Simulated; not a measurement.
In plane-wave PAW r²SCAN, W in the bcc (W type) structure (Im-3m) relaxes to a = 3.169 Å.

Electronic character: metallic (no gap). Gap from r²SCAN with spin–orbit coupling: none (metallic).

The bulk modulus is 319 GPa. The relaxed-ion elastic constants in GPa are C11 = 556, C12 = 203, C44 = 151. The elastic constants imply a Debye temperature near 382 K.

Measured, for comparison: a (Å) 3.160 [static lattice; 0 K; as given in Daniel Mejia-Rodriguez, S. B. Trickey, Physical review. B. (2018), arXiv:1807.09216] against 3.169; B₀ (GPa) 312 [static lattice; 0 K; as given in Vázquez-Parga, Fernández-Martínez, Viñes, J. Chem. Theory Comput. (2023), doi:10.1021/acs.jctc.3c00612] against 319; C11 (GPa) 533 [0 K or low temperature; 0 K; as given in Rui Wang, Xiaoxiao Ma, Linfeng Zhang et al., Physical Review Materials (2022), arXiv:2209.12322] against 556. The calculation is for a static lattice.

The cell was relaxed with r²SCAN under the symmetry of its start. The run is not spin-polarised. As this level gives no gap, shear constants depend on the k-mesh and smearing (Fermi–Dirac, 0.1 eV here). Scalar-relativistic: spin–orbit coupling is off unless named, which matters more the heavier the elements.

Potentials: the earlier of the program's two PAW sets. The files were generated under PBE; for other functionals the program regenerates the frozen cores, and for LDA and PBEsol the local potential too.
